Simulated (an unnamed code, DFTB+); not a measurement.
**Longitudinal phonon frequency at X of fcc Pd: levels of theory against measurement**

Reference value: 224 cm⁻¹ (measured, temperature not stated, not corrected to a static lattice; as tabulated in Savrasov and Savrasov (1996), arXiv:cond-mat/9604124).

Q: Put these levels in order of the longitudinal phonon frequency at X that they give for fcc Pd, smallest first: GFN1-xTB (DFTB+), LDA (unnamed code), PBEsol (unnamed code), r²SCAN (unnamed code).

A: GFN1-xTB (188 cm⁻¹), r²SCAN (216 cm⁻¹), PBEsol (227 cm⁻¹), LDA (236 cm⁻¹)

Unless a cell is named, each level is at its own relaxed cell (GFN1-xTB 15.91, LDA 14.15, PBEsol 14.55, r²SCAN 14.93 Å³/atom).

Differences against the reference: GFN1-xTB -16.1 %, LDA +5.4 %, PBEsol +1.3 %, r²SCAN -3.6 %.

The reference has no zero-point or thermal correction, while the calculations are for a static lattice, so the differences are not the levels' errors alone.  GFN1-xTB: the method was fitted mainly to molecules. Each level is taken at its own relaxed cell. Cutoffs differ between the levels. The unnamed code's density-functional and Hartree–Fock values are scalar-relativistic unless marked +SOC, with PAW data made under PBE.

Differences are worked out from the printed values.
